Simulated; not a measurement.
# BH2+ (triplet): B3LYP, r2SCANh, wB97M-V over a scan of the angle H2–B1–H3, aug-cc-pVTZ

How well do these functionals follow the top wave-function level for BH2+ (triplet) over a scan of the angle H2–B1–H3?

Method: aug-cc-pVTZ, all electrons in the functionals; program: unnamed code, Gaussian basis.

The runs, in order: B3LYP, r2SCANh, wB97M-V, at 66.8°; 68.5°; 86.2°; 108.3°; 121.0°; 139.8°; 159.8°; 180.0°.

12 further runs of the same task are left out: 2 for a known fault of the program, 7 that didn't finish, 3 set aside as unsound or not needed.

## Step 1: What is computed

The geometry derives from a PBE0/def2-TZVP stationary point (not a proven minimum). One angle is set to the value named; bond lengths are kept.

3 atoms, charge 1, spin multiplicity 3.

Atoms are counted from 1 here; the program's logs count them from 0.

Bond lengths: B1–H2 1.291 Å, B1–H3 1.291 Å. Angles: H2–B1–H3 66.8°.

Geometry (Å):

```xyz
3
charge 1, multiplicity 3
B     0.00000    0.00000   -0.16937
H     0.00000    0.71056    0.90835
H     0.00000   -0.71056    0.90835
```

No dispersion term is added; wB97M-V holds VV10 nonlocal correlation. B3LYP takes the VWN-RPA correlation.

The geometry shown and the zero of energy belong to the point 66.8°. The yardstick, FCI, and other wave-function levels (R restricted, U unrestricted, valence and pair active spaces) come from earlier runs.

## Step 2: B3LYP, 66.8°

Input file in.yaml:

```yaml
crystal:
  periodic: [false, false, false]
  atoms:
    - {symbol: B, position_ang: [0.000000, 0.000000, -0.169375]}
    - {symbol: H, position_ang: [0.000000, 0.710556, 0.908346]}
    - {symbol: H, position_ang: [0.000000, -0.710556, 0.908346]}
basis:
  gaussian: {orbitals: aug-cc-pVTZ}
total_charge: 1
magnetization: {spin_polarized: true, initial_magnetization: 2}
hamiltonian: {xc: {name: B3LYP}}
```

The run is started by

```bash
dft run in.yaml --threads 1 --pin off --events-out ev --progress --plain --max-ram 2393MiB
```

The program printed:

```text
Functional definition: B3LYP
  name "B3LYP"
  cite "Stephens, Devlin, Chabalowski & Frisch, J. Phys. Chem. 98, 11623 (1994) doi:10.1021/j100096a001"
  cite "Becke, Phys. Rev. A 38, 3098 (1988) doi:10.1103/PhysRevA.38.3098"
  cite "Lee, Yang & Parr, Phys. Rev. B 37, 785 (1988) doi:10.1103/PhysRevB.37.785"
  cite "Vosko, Wilk & Nusair, Can. J. Phys. 58, 1200 (1980) doi:10.1139/p80-159"
  parameter a0 = 0.2
  parameter ax = 0.72
  parameter ac = 0.81
  exchange = (1 - a0 - ax)*slater_x + ax*b88_x + a0*exact_x
  correlation = (1 - ac)*vwn_rpa_c + ac*lyp_c
363 factors; their error is unknown
mean field evaluation 1: about -693.1086 eV, gradient 9.2e0 eV
mean field evaluation 2: about -693.6343 eV, gradient 2.5e0 eV
mean field evaluation 4: about -693.6727 eV, gradient 1.2e-1 eV
mean field evaluation 8: about -693.6631 eV, gradient 1.7e-2 eV
mean field -693.66314215 eV, -25.4916502922 hartree, gradient 6.2e-6 eV, S^2 2.002931; 0 other end points of the search recorded, 0 dependent functions left out
reference -693.66330475 eV, -25.4916562678 hartree; 4, 2 occupied and 88, 90 virtual orbitals, 363 factors
Total energy: -693.66330475 eV, -25.4916562678 hartree
```

Wall time 0.91 s (1 thread of Arm Neoverse V2, shared host).

From the report: ⟨S²⟩ of the determinant 2.003 (pure triplet: 2.00).

## Step 3: B3LYP, 68.5°

Input file in.yaml:

```yaml
crystal:
  periodic: [false, false, false]
  atoms:
    - {symbol: B, position_ang: [0.000000, 0.000000, -0.167695]}
    - {symbol: H, position_ang: [0.000000, 0.726514, 0.899334]}
    - {symbol: H, position_ang: [0.000000, -0.726514, 0.899334]}
basis:
  gaussian: {orbitals: aug-cc-pVTZ}
total_charge: 1
magnetization: {spin_polarized: true, initial_magnetization: 2}
hamiltonian: {xc: {name: B3LYP}}
```

Launched as before.

The program printed:

```text
Functional definition: B3LYP
  name "B3LYP"
  cite "Stephens, Devlin, Chabalowski & Frisch, J. Phys. Chem. 98, 11623 (1994) doi:10.1021/j100096a001"
  cite "Becke, Phys. Rev. A 38, 3098 (1988) doi:10.1103/PhysRevA.38.3098"
  cite "Lee, Yang & Parr, Phys. Rev. B 37, 785 (1988) doi:10.1103/PhysRevB.37.785"
  cite "Vosko, Wilk & Nusair, Can. J. Phys. 58, 1200 (1980) doi:10.1139/p80-159"
  parameter a0 = 0.2
  parameter ax = 0.72
  parameter ac = 0.81
  exchange = (1 - a0 - ax)*slater_x + ax*b88_x + a0*exact_x
  correlation = (1 - ac)*vwn_rpa_c + ac*lyp_c
363 factors; their error is unknown
mean field evaluation 1: about -693.1180 eV, gradient 9.2e0 eV
mean field evaluation 2: about -693.6361 eV, gradient 2.6e0 eV
mean field evaluation 4: about -693.6755 eV, gradient 1.3e-1 eV
mean field evaluation 8: about -693.6658 eV, gradient 1.7e-2 eV
mean field -693.66579187 eV, -25.4917476675 hartree, gradient 7.4e-6 eV, S^2 2.003090; 0 other end points of the search recorded, 0 dependent functions left out
reference -693.66595454 eV, -25.4917536456 hartree; 4, 2 occupied and 88, 90 virtual orbitals, 363 factors
Total energy: -693.66595454 eV, -25.4917536456 hartree
```

Wall time 0.95 s (1 thread of Arm Neoverse V2, shared host).

From the report: ⟨S²⟩ of the determinant 2.003 (pure triplet: 2.00).

From 66.8°: -0.003 eV.

## Step 4: B3LYP, 86.2°

Input file in.yaml:

```yaml
crystal:
  periodic: [false, false, false]
  atoms:
    - {symbol: B, position_ang: [0.000000, 0.000000, -0.148132]}
    - {symbol: H, position_ang: [0.000000, 0.882025, 0.794421]}
    - {symbol: H, position_ang: [0.000000, -0.882025, 0.794421]}
basis:
  gaussian: {orbitals: aug-cc-pVTZ}
total_charge: 1
magnetization: {spin_polarized: true, initial_magnetization: 2}
hamiltonian: {xc: {name: B3LYP}}
```

The command is unchanged.

The program printed:

```text
Functional definition: B3LYP
  name "B3LYP"
  cite "Stephens, Devlin, Chabalowski & Frisch, J. Phys. Chem. 98, 11623 (1994) doi:10.1021/j100096a001"
  cite "Becke, Phys. Rev. A 38, 3098 (1988) doi:10.1103/PhysRevA.38.3098"
  cite "Lee, Yang & Parr, Phys. Rev. B 37, 785 (1988) doi:10.1103/PhysRevB.37.785"
  cite "Vosko, Wilk & Nusair, Can. J. Phys. 58, 1200 (1980) doi:10.1139/p80-159"
  parameter a0 = 0.2
  parameter ax = 0.72
  parameter ac = 0.81
  exchange = (1 - a0 - ax)*slater_x + ax*b88_x + a0*exact_x
  correlation = (1 - ac)*vwn_rpa_c + ac*lyp_c
363 factors; their error is unknown
mean field evaluation 1: about -693.0602 eV, gradient 8.9e0 eV
mean field evaluation 2: about -693.5300 eV, gradient 3.0e0 eV
mean field evaluation 4: about -693.5861 eV, gradient 1.1e-1 eV
mean field evaluation 8: about -693.5746 eV, gradient 1.8e-2 eV
mean field -693.57464507 eV, -25.4883980845 hartree, gradient 2.1e-5 eV, S^2 2.004591; 0 other end points of the search recorded, 0 dependent functions left out
reference -693.57480879 eV, -25.4884041013 hartree; 4, 2 occupied and 88, 90 virtual orbitals, 363 factors
Total energy: -693.57480879 eV, -25.4884041013 hartree
```

Wall time 0.91 s (1 thread of Arm Neoverse V2, shared host).

From the report: ⟨S²⟩ of the determinant 2.005 (pure triplet: 2.00).

From 66.8°: +0.088 eV.

## Step 5: B3LYP, 108.3°

Input file in.yaml:

```yaml
crystal:
  periodic: [false, false, false]
  atoms:
    - {symbol: B, position_ang: [0.000000, 0.000000, -0.118817]}
    - {symbol: H, position_ang: [0.000000, 1.046328, 0.637207]}
    - {symbol: H, position_ang: [0.000000, -1.046328, 0.637207]}
basis:
  gaussian: {orbitals: aug-cc-pVTZ}
total_charge: 1
magnetization: {spin_polarized: true, initial_magnetization: 2}
hamiltonian: {xc: {name: B3LYP}}
```

The command is unchanged.

The program printed:

```text
Functional definition: B3LYP
  name "B3LYP"
  cite "Stephens, Devlin, Chabalowski & Frisch, J. Phys. Chem. 98, 11623 (1994) doi:10.1021/j100096a001"
  cite "Becke, Phys. Rev. A 38, 3098 (1988) doi:10.1103/PhysRevA.38.3098"
  cite "Lee, Yang & Parr, Phys. Rev. B 37, 785 (1988) doi:10.1103/PhysRevB.37.785"
  cite "Vosko, Wilk & Nusair, Can. J. Phys. 58, 1200 (1980) doi:10.1139/p80-159"
  parameter a0 = 0.2
  parameter ax = 0.72
  parameter ac = 0.81
  exchange = (1 - a0 - ax)*slater_x + ax*b88_x + a0*exact_x
  correlation = (1 - ac)*vwn_rpa_c + ac*lyp_c
363 factors; their error is unknown
mean field evaluation 1: about -692.6795 eV, gradient 8.8e0 eV
mean field evaluation 2: about -693.1390 eV, gradient 3.4e0 eV
mean field evaluation 4: about -693.2176 eV, gradient 9.1e-2 eV
mean field evaluation 8: about -693.2063 eV, gradient 2.9e-4 eV
mean field -693.20625071 eV, -25.4748598414 hartree, gradient 1.4e-5 eV, S^2 2.006021; 0 other end points of the search recorded, 0 dependent functions left out
reference -693.20641453 eV, -25.4748658616 hartree; 4, 2 occupied and 88, 90 virtual orbitals, 363 factors
Total energy: -693.20641453 eV, -25.4748658616 hartree
```

Wall time 0.91 s (1 thread of Arm Neoverse V2, shared host).

From the report: ⟨S²⟩ of the determinant 2.006 (pure triplet: 2.00).

From 66.8°: +0.457 eV.

## Step 6: B3LYP, 121.0°

Input file in.yaml:

```yaml
crystal:
  periodic: [false, false, false]
  atoms:
    - {symbol: B, position_ang: [0.000000, 0.000000, -0.099901]}
    - {symbol: H, position_ang: [0.000000, 1.123526, 0.535760]}
    - {symbol: H, position_ang: [0.000000, -1.123526, 0.535760]}
basis:
  gaussian: {orbitals: aug-cc-pVTZ}
total_charge: 1
magnetization: {spin_polarized: true, initial_magnetization: 2}
hamiltonian: {xc: {name: B3LYP}}
```

The command is unchanged.

The program printed, shortened:

```text
Functional definition: B3LYP
  name "B3LYP"
  cite "Stephens, Devlin, Chabalowski & Frisch, J. Phys. Chem. 98, 11623 (1994) doi:10.1021/j100096a001"
  cite "Becke, Phys. Rev. A 38, 3098 (1988) doi:10.1103/PhysRevA.38.3098"
  cite "Lee, Yang & Parr, Phys. Rev. B 37, 785 (1988) doi:10.1103/PhysRevB.37.785"
  cite "Vosko, Wilk & Nusair, Can. J. Phys. 58, 1200 (1980) doi:10.1139/p80-159"
[...]
363 factors; their error is unknown
[...]
mean field -692.90231331 eV, -25.4636903481 hartree, gradient 1.6e-5 eV, S^2 2.006508; 1 other end points of the search recorded, 0 dependent functions left out
reference -692.90247631 eV, -25.4636963382 hartree; 4, 2 occupied and 88, 90 virtual orbitals, 363 factors
Total energy: -692.90247631 eV, -25.4636963382 hartree
```

Run time: 1 s. Hardware: 1 thread of Arm Neoverse V2, shared host.

From the report: ⟨S²⟩ of the determinant 2.007 (pure triplet: 2.00).

From 66.8°: +0.761 eV.

## Step 7: B3LYP, 139.8°

Input file in.yaml:

```yaml
crystal:
  periodic: [false, false, false]
  atoms:
    - {symbol: B, position_ang: [0.000000, 0.000000, -0.069720]}
    - {symbol: H, position_ang: [0.000000, 1.212259, 0.373904]}
    - {symbol: H, position_ang: [0.000000, -1.212259, 0.373904]}
basis:
  gaussian: {orbitals: aug-cc-pVTZ}
total_charge: 1
magnetization: {spin_polarized: true, initial_magnetization: 2}
hamiltonian: {xc: {name: B3LYP}}
```

Launched as before.

The program printed, shortened:

```text
Functional definition: B3LYP
  name "B3LYP"
  cite "Stephens, Devlin, Chabalowski & Frisch, J. Phys. Chem. 98, 11623 (1994) doi:10.1021/j100096a001"
  cite "Becke, Phys. Rev. A 38, 3098 (1988) doi:10.1103/PhysRevA.38.3098"
  cite "Lee, Yang & Parr, Phys. Rev. B 37, 785 (1988) doi:10.1103/PhysRevB.37.785"
  cite "Vosko, Wilk & Nusair, Can. J. Phys. 58, 1200 (1980) doi:10.1139/p80-159"
[...]
363 factors; their error is unknown
[...]
mean field -692.38150459 eV, -25.4445509806 hartree, gradient 2.0e-5 eV, S^2 2.006347; 1 other end points of the search recorded, 0 dependent functions left out
reference -692.38166852 eV, -25.4445570048 hartree; 4, 2 occupied and 88, 90 virtual orbitals, 363 factors
Total energy: -692.38166852 eV, -25.4445570048 hartree
```

Run time: 1 s. Hardware: 1 thread of Arm Neoverse V2, shared host.

From the report: ⟨S²⟩ of the determinant 2.006 (pure triplet: 2.00).

From 66.8°: +1.282 eV.

## Step 8: B3LYP, 159.8°

Input file in.yaml:

```yaml
crystal:
  periodic: [false, false, false]
  atoms:
    - {symbol: B, position_ang: [0.000000, 0.000000, -0.035578]}
    - {symbol: H, position_ang: [0.000000, 1.270877, 0.190800]}
    - {symbol: H, position_ang: [0.000000, -1.270877, 0.190800]}
basis:
  gaussian: {orbitals: aug-cc-pVTZ}
total_charge: 1
magnetization: {spin_polarized: true, initial_magnetization: 2}
hamiltonian: {xc: {name: B3LYP}}
```

Same command.

The program printed, shortened:

```text
Functional definition: B3LYP
  name "B3LYP"
  cite "Stephens, Devlin, Chabalowski & Frisch, J. Phys. Chem. 98, 11623 (1994) doi:10.1021/j100096a001"
  cite "Becke, Phys. Rev. A 38, 3098 (1988) doi:10.1103/PhysRevA.38.3098"
  cite "Lee, Yang & Parr, Phys. Rev. B 37, 785 (1988) doi:10.1103/PhysRevB.37.785"
  cite "Vosko, Wilk & Nusair, Can. J. Phys. 58, 1200 (1980) doi:10.1139/p80-159"
[...]
363 factors; their error is unknown
[...]
mean field -691.85094353 eV, -25.4250532214 hartree, gradient 9.5e-6 eV, S^2 2.004675; 1 other end points of the search recorded, 0 dependent functions left out
reference -691.85110641 eV, -25.4250592071 hartree; 4, 2 occupied and 88, 90 virtual orbitals, 363 factors
Total energy: -691.85110641 eV, -25.4250592071 hartree
```

Run time: 1.6 s. Hardware: 1 thread of Arm Neoverse V2, shared host.

From the report: ⟨S²⟩ of the determinant 2.005 (pure triplet: 2.00).

From 66.8°: +1.812 eV.

## Step 9: B3LYP, 180.0°

Input file in.yaml:

```yaml
crystal:
  periodic: [false, false, false]
  atoms:
    - {symbol: B, position_ang: [0.000000, 0.000000, 0.000000]}
    - {symbol: H, position_ang: [0.000000, 0.000000, -1.290881]}
    - {symbol: H, position_ang: [0.000000, 0.000000, 1.290881]}
basis:
  gaussian: {orbitals: aug-cc-pVTZ}
total_charge: 1
magnetization: {spin_polarized: true, initial_magnetization: 2}
hamiltonian: {xc: {name: B3LYP}}
```

Same command.

The program printed:

```text
Functional definition: B3LYP
  name "B3LYP"
  cite "Stephens, Devlin, Chabalowski & Frisch, J. Phys. Chem. 98, 11623 (1994) doi:10.1021/j100096a001"
  cite "Becke, Phys. Rev. A 38, 3098 (1988) doi:10.1103/PhysRevA.38.3098"
  cite "Lee, Yang & Parr, Phys. Rev. B 37, 785 (1988) doi:10.1103/PhysRevB.37.785"
  cite "Vosko, Wilk & Nusair, Can. J. Phys. 58, 1200 (1980) doi:10.1139/p80-159"
  parameter a0 = 0.2
  parameter ax = 0.72
  parameter ac = 0.81
  exchange = (1 - a0 - ax)*slater_x + ax*b88_x + a0*exact_x
  correlation = (1 - ac)*vwn_rpa_c + ac*lyp_c
363 factors; their error is unknown
mean field evaluation 1: about -690.9417 eV, gradient 9.8e0 eV
mean field evaluation 2: about -691.4730 eV, gradient 4.5e0 eV
mean field evaluation 4: about -691.6150 eV, gradient 4.0e-2 eV
mean field evaluation 8: about -691.6056 eV, gradient 4.1e-3 eV
mean field -691.60560780 eV, -25.4160372995 hartree, gradient 2.4e-5 eV, S^2 2.003533; 0 other end points of the search recorded, 0 dependent functions left out
reference -691.60577032 eV, -25.4160432721 hartree; 4, 2 occupied and 88, 90 virtual orbitals, 363 factors
Total energy: -691.60577032 eV, -25.4160432721 hartree
```

It took 0.88 s on 1 thread of Arm Neoverse V2, shared host.

From the report: ⟨S²⟩ of the determinant 2.004 (pure triplet: 2.00).

From 66.8°: +2.058 eV.

## Step 10: r2SCANh, 66.8°

Input file in.yaml:

```yaml
crystal:
  periodic: [false, false, false]
  atoms:
    - {symbol: B, position_ang: [0.000000, 0.000000, -0.169375]}
    - {symbol: H, position_ang: [0.000000, 0.710556, 0.908346]}
    - {symbol: H, position_ang: [0.000000, -0.710556, 0.908346]}
basis:
  gaussian: {orbitals: aug-cc-pVTZ}
total_charge: 1
magnetization: {spin_polarized: true, initial_magnetization: 2}
hamiltonian: {xc: {name: r2SCANh}}
```

Same command.

The program printed:

```text
Functional definition: r2SCANh
  name "r2SCANh"
  cite "Bursch, Neugebauer, Ehlert & Grimme, J. Chem. Phys. 156, 134105 (2022) doi:10.1063/5.0086040"
  cite "Furness, Kaplan, Ning, Perdew & Sun, J. Phys. Chem. Lett. 11, 8208 (2020) doi:10.1021/acs.jpclett.0c02405"
  cite "Furness, Kaplan, Ning, Perdew & Sun, J. Phys. Chem. Lett. 11, 9248 (2020) doi:10.1021/acs.jpclett.0c03077"
  parent r2scan
  parameter a = 0.1
  parameter k0 = 0.174
  parameter k1 = 0.065
  parameter a1 = 4.9479
  exchange = (1 - a)*r2scan_x(k0 = k0, k1 = k1, a1 = a1) + a*exact_x
  correlation = r2scan_c
363 factors; their error is unknown
mean field evaluation 1: about -692.6723 eV, gradient 8.8e0 eV
mean field evaluation 2: about -693.1507 eV, gradient 2.2e0 eV
mean field evaluation 4: about -693.1780 eV, gradient 9.5e-2 eV
mean field evaluation 8: about -693.1665 eV, gradient 5.0e-3 eV
mean field -693.16645384 eV, -25.4733973336 hartree, gradient 2.6e-5 eV, S^2 2.004777; 0 other end points of the search recorded, 0 dependent functions left out
reference -693.16646246 eV, -25.4733976502 hartree; 4, 2 occupied and 88, 90 virtual orbitals, 363 factors
Total energy: -693.16646246 eV, -25.4733976502 hartree
```

It took 1.3 s on 1 thread of Arm Neoverse V2, shared host.

From the report: ⟨S²⟩ of the determinant 2.005 (pure triplet: 2.00).

## Step 11: r2SCANh, 68.5°

Input file in.yaml:

```yaml
crystal:
  periodic: [false, false, false]
  atoms:
    - {symbol: B, position_ang: [0.000000, 0.000000, -0.167695]}
    - {symbol: H, position_ang: [0.000000, 0.726514, 0.899334]}
    - {symbol: H, position_ang: [0.000000, -0.726514, 0.899334]}
basis:
  gaussian: {orbitals: aug-cc-pVTZ}
total_charge: 1
magnetization: {spin_polarized: true, initial_magnetization: 2}
hamiltonian: {xc: {name: r2SCANh}}
```

Same command.

The program printed:

```text
Functional definition: r2SCANh
  name "r2SCANh"
  cite "Bursch, Neugebauer, Ehlert & Grimme, J. Chem. Phys. 156, 134105 (2022) doi:10.1063/5.0086040"
  cite "Furness, Kaplan, Ning, Perdew & Sun, J. Phys. Chem. Lett. 11, 8208 (2020) doi:10.1021/acs.jpclett.0c02405"
  cite "Furness, Kaplan, Ning, Perdew & Sun, J. Phys. Chem. Lett. 11, 9248 (2020) doi:10.1021/acs.jpclett.0c03077"
  parent r2scan
  parameter a = 0.1
  parameter k0 = 0.174
  parameter k1 = 0.065
  parameter a1 = 4.9479
  exchange = (1 - a)*r2scan_x(k0 = k0, k1 = k1, a1 = a1) + a*exact_x
  correlation = r2scan_c
363 factors; their error is unknown
mean field evaluation 1: about -692.6774 eV, gradient 8.7e0 eV
mean field evaluation 2: about -693.1487 eV, gradient 2.2e0 eV
mean field evaluation 4: about -693.1764 eV, gradient 1.1e-1 eV
mean field evaluation 8: about -693.1648 eV, gradient 2.0e-2 eV
mean field -693.16480968 eV, -25.4733369116 hartree, gradient 6.5e-5 eV, S^2 2.005027; 0 other end points of the search recorded, 0 dependent functions left out
reference -693.16481827 eV, -25.4733372275 hartree; 4, 2 occupied and 88, 90 virtual orbitals, 363 factors
Total energy: -693.16481827 eV, -25.4733372275 hartree
```

Run time: 1.4 s. Hardware: 1 thread of Arm Neoverse V2, shared host.

From the report: ⟨S²⟩ of the determinant 2.005 (pure triplet: 2.00).

From 66.8°: +0.002 eV.

## Step 12: r2SCANh, 86.2°

Input file in.yaml:

```yaml
crystal:
  periodic: [false, false, false]
  atoms:
    - {symbol: B, position_ang: [0.000000, 0.000000, -0.148132]}
    - {symbol: H, position_ang: [0.000000, 0.882025, 0.794421]}
    - {symbol: H, position_ang: [0.000000, -0.882025, 0.794421]}
basis:
  gaussian: {orbitals: aug-cc-pVTZ}
total_charge: 1
magnetization: {spin_polarized: true, initial_magnetization: 2}
hamiltonian: {xc: {name: r2SCANh}}
```

Same command.

The program printed:

```text
Functional definition: r2SCANh
  name "r2SCANh"
  cite "Bursch, Neugebauer, Ehlert & Grimme, J. Chem. Phys. 156, 134105 (2022) doi:10.1063/5.0086040"
  cite "Furness, Kaplan, Ning, Perdew & Sun, J. Phys. Chem. Lett. 11, 8208 (2020) doi:10.1021/acs.jpclett.0c02405"
  cite "Furness, Kaplan, Ning, Perdew & Sun, J. Phys. Chem. Lett. 11, 9248 (2020) doi:10.1021/acs.jpclett.0c03077"
  parent r2scan
  parameter a = 0.1
  parameter k0 = 0.174
  parameter k1 = 0.065
  parameter a1 = 4.9479
  exchange = (1 - a)*r2scan_x(k0 = k0, k1 = k1, a1 = a1) + a*exact_x
  correlation = r2scan_c
363 factors; their error is unknown
mean field evaluation 1: about -692.5856 eV, gradient 8.4e0 eV
mean field evaluation 2: about -693.0108 eV, gradient 2.5e0 eV
mean field evaluation 4: about -693.0508 eV, gradient 1.4e-1 eV
mean field evaluation 8: about -693.0381 eV, gradient 2.2e-2 eV
mean field -693.03814760 eV, -25.4686821661 hartree, gradient 6.8e-5 eV, S^2 2.007437; 0 other end points of the search recorded, 0 dependent functions left out
reference -693.03815609 eV, -25.4686824781 hartree; 4, 2 occupied and 88, 90 virtual orbitals, 363 factors
Total energy: -693.03815609 eV, -25.4686824781 hartree
```

Run time: 1.5 s. Hardware: 1 thread of Arm Neoverse V2, shared host.

From the report: ⟨S²⟩ of the determinant 2.007 (pure triplet: 2.00).

From 66.8°: +0.128 eV.

## Step 13: r2SCANh, 108.3°

Input file in.yaml:

```yaml
crystal:
  periodic: [false, false, false]
  atoms:
    - {symbol: B, position_ang: [0.000000, 0.000000, -0.118817]}
    - {symbol: H, position_ang: [0.000000, 1.046328, 0.637207]}
    - {symbol: H, position_ang: [0.000000, -1.046328, 0.637207]}
basis:
  gaussian: {orbitals: aug-cc-pVTZ}
total_charge: 1
magnetization: {spin_polarized: true, initial_magnetization: 2}
hamiltonian: {xc: {name: r2SCANh}}
```

Launched as before.

The program printed:

```text
Functional definition: r2SCANh
  name "r2SCANh"
  cite "Bursch, Neugebauer, Ehlert & Grimme, J. Chem. Phys. 156, 134105 (2022) doi:10.1063/5.0086040"
  cite "Furness, Kaplan, Ning, Perdew & Sun, J. Phys. Chem. Lett. 11, 8208 (2020) doi:10.1021/acs.jpclett.0c02405"
  cite "Furness, Kaplan, Ning, Perdew & Sun, J. Phys. Chem. Lett. 11, 9248 (2020) doi:10.1021/acs.jpclett.0c03077"
  parent r2scan
  parameter a = 0.1
  parameter k0 = 0.174
  parameter k1 = 0.065
  parameter a1 = 4.9479
  exchange = (1 - a)*r2scan_x(k0 = k0, k1 = k1, a1 = a1) + a*exact_x
  correlation = r2scan_c
363 factors; their error is unknown
mean field evaluation 1: about -692.1792 eV, gradient 8.2e0 eV
mean field evaluation 2: about -692.5923 eV, gradient 2.9e0 eV
mean field evaluation 4: about -692.6507 eV, gradient 1.2e-1 eV
mean field evaluation 8: about -692.6384 eV, gradient 2.1e-2 eV
mean field -692.63837278 eV, -25.4539907126 hartree, gradient 4.8e-5 eV, S^2 2.009727; 0 other end points of the search recorded, 0 dependent functions left out
reference -692.63838121 eV, -25.4539910223 hartree; 4, 2 occupied and 88, 90 virtual orbitals, 363 factors
Total energy: -692.63838121 eV, -25.4539910223 hartree
```

Wall time 1.6 s (1 thread of Arm Neoverse V2, shared host).

From the report: ⟨S²⟩ of the determinant 2.010 (pure triplet: 2.00).

From 66.8°: +0.528 eV.

[end of part 1 of 2]
